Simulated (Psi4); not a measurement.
# O3 (SMILES O=[O+][O-]): TPSSh/def2-TZVPP

Aim: the vertical singlet–triplet gap of O3 at TPSSh/def2-TZVPP, from 2 runs. 

Program for the calculation: Psi4 1.11.

3 further runs of the same task are left out: 2 that didn't finish, 1 set aside as unsound or not needed.

**The experiment to reproduce.**

From NIST CCCBDB, for the gas: dipole moment 0.53 D.

How close the calculation comes is told below.

## 1. The structure to begin with

O3 has 3 atoms, charge 0, and is taken as a singlet. SMILES: `O=[O+][O-]`. The coordinates come from a PBE0-D4/def2-TZVP relaxation.

Bond lengths: O1–O2 1.238 Å, O2–O3 1.238 Å. Angles: O1–O2–O3 118.4°.

## 2. A single-point energy at TPSSh/def2-TZVPP

File o3_ase.py:

```python
import numpy as np
from ase.calculators.psi4 import Psi4
from ase import Atoms

atoms = Atoms(['O', 'O', 'O'], positions=[
    [0.848700, -0.535900, 0.409500],
    [-0.228900, -0.317600, -0.159400],
    [-0.619800, 0.853500, -0.250100],
])
calc = Psi4(atoms=atoms, method='tpssh', basis='def2-TZVPP', memory='1600MB', num_threads=1, charge=0, multiplicity=1, label='calc', reference='rks')
calc.psi4.set_options({'puream': True, 'e_convergence': 1e-09, 'd_convergence': 1e-08, 'scf_type': 'pk', 'dft_radial_points': 99, 'dft_spherical_points': 590})
atoms.calc = calc

print(f'energy: {atoms.get_potential_energy():.6f} eV')
```

Launch:

```console
$ python o3_ase.py
```

calc.dat:

```text
[...]
  Running in c1 symmetry.
[...]
  Nuclear repulsion =   70.641648328371076
[...]
  Multiplicity = 1
[...]
  Nalpha       = 12
  Nbeta        = 12
[...]
    Number of basis functions: 93
[...]
   @RKS iter   1:  -225.38968825321436   -6.16604e-02   6.92466e-03 DIIS/ADIIS
[...]
   @RKS iter  10:  -225.51884350937016   -3.76588e-11   4.77345e-09 DIIS
[...]
    Orbital Energies [Eh]
    ---------------------
    Doubly Occupied:
       1A    -19.350968     2A    -19.167752     3A    -19.167743
       4A     -1.361875     5A     -1.088557     6A     -0.756888
       7A     -0.594700     8A     -0.579874     9A     -0.576210
      10A     -0.353680    11A     -0.328814    12A     -0.316020
[...]
  @RKS Final Energy:  -225.51884350937016
   => Energetics <=
    Nuclear Repulsion Energy =             70.6416483283710761
    One-Electron Energy =                -449.2086975681372110
    Two-Electron Energy =                 176.1794266643799176
    DFT Exchange-Correlation Energy =     -23.1312209339839718
    Empirical Dispersion Energy =           0.0000000000000000
    VV10 Nonlocal Energy =                  0.0000000000000000
    Total Energy =                       -225.5188435093701571
[...]
 Multipole Moments:
 ------------------------------------------------------------------------------------
     Multipole            Electronic (a.u.)      Nuclear  (a.u.)        Total (a.u.)
 ------------------------------------------------------------------------------------
 L = 1.  Multiply by 2.5417464519 to convert [e a0] to [Debye]
 Dipole X            :         -0.1424893            0.0000000           -0.1424893
 Dipole Y            :         -0.1976867            0.0000000           -0.1976867
 Dipole Z            :         -0.0992240            0.0000000           -0.0992240
 Magnitude           :                                                    0.2631133
[...]
```

On the terminal:

```text
energy: -6136.680307 eV
```

It took 34 s on 1 thread of Intel Xeon Platinum 8259CL at 2.50GHz (Skylake/Cascade Lake), shared host; peak memory 0.86 GiB.

## 3. The triplet at the same level

File run.py:

```python
import psi4

psi4.set_memory(1600000000)
psi4.set_num_threads(1)
psi4.set_output_file('run.log', False)

m = psi4.geometry("""
0 3
O      0.848700    -0.535900     0.409500
O     -0.228900    -0.317600    -0.159400
O     -0.619800     0.853500    -0.250100
symmetry c1
""")

options = {'basis': 'def2-TZVPP', 'reference': 'uks', 'puream': True, 'e_convergence': 1e-09, 'd_convergence': 1e-08, 'scf_type': 'pk', 'dft_radial_points': 99, 'dft_spherical_points': 590, 'maxiter': 100}
psi4.set_options(options)

e, wfn = psi4.energy("TPSSH", molecule=m, return_wfn=True)
psi4.oeprop(wfn, "QUADRUPOLE", "DIPOLE", "MULLIKEN_CHARGES")
print('E =', round(e, 9))
for k, v in sorted(psi4.core.scalar_variables().items()):
    print(f'{k:45s} {v:18.10f}')
```

Launch:

```console
$ python run.py
```

run.log, shortened:

```text
[...]
  Running in c1 symmetry.
[...]
  Nuclear repulsion =   70.641648328371076
[...]
  Multiplicity = 3
[...]
  Nalpha       = 13
  Nbeta        = 11
[...]
    Number of basis functions: 93
[...]
   @UKS iter   1:  -225.38774055450364   -5.97127e-02   5.40041e-03 ADIIS/DIIS
[...]
   @UKS iter  14:  -225.46770747999599   -3.69482e-13   9.94278e-09 DIIS
[...]
   @S^2 Observed:                2.009849567E+00
[...]
  @UKS Final Energy:  -225.46770747999599
   => Energetics <=
    Nuclear Repulsion Energy =             70.6416483283710761
    One-Electron Energy =                -449.2985921255489075
    Two-Electron Energy =                 176.3669055958525576
    DFT Exchange-Correlation Energy =     -23.1776692786706846
    Empirical Dispersion Energy =           0.0000000000000000
    VV10 Nonlocal Energy =                  0.0000000000000000
    Total Energy =                       -225.4677074799959939
[...]
 Multipole Moments:
 ------------------------------------------------------------------------------------
     Multipole            Electronic (a.u.)      Nuclear  (a.u.)        Total (a.u.)
 ------------------------------------------------------------------------------------
 L = 1.  Multiply by 2.5417464519 to convert [e a0] to [Debye]
 Dipole X            :         -0.1201588            0.0000000           -0.1201588
 Dipole Y            :         -0.1381919            0.0000000           -0.1381919
 Dipole Z            :         -0.0000000            0.0000000           -0.0000000
 Magnitude           :                                                    0.1831260
 L = 2.  Multiply by 1.3450342976 to convert [e a0^2] to [Debye ang]
 Quadrupole XX       :        -52.1300694           40.0777250          -12.0523444
 Quadrupole XY       :         29.1681020          -28.1926187            0.9754833
[...]
  Mulliken Charges: (a.u.)
   Center  Symbol    Alpha    Beta     Spin     Total
       1     O     4.43961  3.69195  0.74766 -0.13156
       2     O     4.12079  3.61609  0.50470  0.26312
       3     O     4.43960  3.69196  0.74765 -0.13156
   Total alpha = 13.00000, Total beta = 11.00000, Total charge =  0.00000
```

Standard output:

```text
E = -225.46770748
CURRENT ENERGY                                   -225.4677074800
CURRENT REFERENCE ENERGY                         -225.4677074800
DD SOLVATION ENERGY                                 0.0000000000
DFT FUNCTIONAL TOTAL ENERGY                      -225.4677074800
DFT TOTAL ENERGY                                 -225.4677074800
DFT VV10 ENERGY                                     0.0000000000
DFT XC ENERGY                                     -23.1776692787
GRID ELECTRONS ALPHA                               12.9999999053
GRID ELECTRONS BETA                                10.9999999616
GRID ELECTRONS TOTAL                               23.9999998669
NUCLEAR REPULSION ENERGY                           70.6416483284
ONE-ELECTRON ENERGY                              -449.2985921255
PCM POLARIZATION ENERGY                             0.0000000000
PE ENERGY                                           0.0000000000
SCF ITERATION ENERGY                             -225.4677074800
SCF ITERATIONS                                     14.0000000000
SCF TOTAL ENERGY                                 -225.4677074800
TWO-ELECTRON ENERGY                               176.3669055959
XC GRID RADIAL POINTS                              99.0000000000
XC GRID SPHERICAL POINTS                          590.0000000000
XC GRID TOTAL POINTS                           166319.0000000000
```

It took 51 s on 1 thread of Intel Xeon Platinum 8259CL at 2.50GHz (Skylake/Cascade Lake), shared host; peak memory 0.85 GiB.

## 4. Summary of results

Level: TPSSh/def2-TZVPP.

| quantity | value |
| --- | --- |
| singlet: total energy | -225.51884 Eh |
| singlet: dipole moment | 0.67 D |
| singlet: HOMO energy | -8.60 eV |
| singlet: LUMO energy | -5.31 eV |
| singlet: HOMO–LUMO gap | 3.28 eV |
| triplet: total energy | -225.46771 Eh |
| triplet: dipole moment | 0.47 D |
| triplet: HOMO energy (highest over α and β) | -7.06 eV |
| triplet: LUMO energy (lowest over α and β) | -6.55 eV |
| triplet: ⟨S²⟩ | 2.010 |
| vertical energy of the triplet above the singlet | 1.391 eV |

In words: At this shape the triplet lies 1.39 eV (134 kJ/mol) above the singlet. At TPSSh/def2-TZVPP: The measured dipole moment is 0.53 D (NIST CCCBDB); the computed value is 0.14 D (26 %) too high.
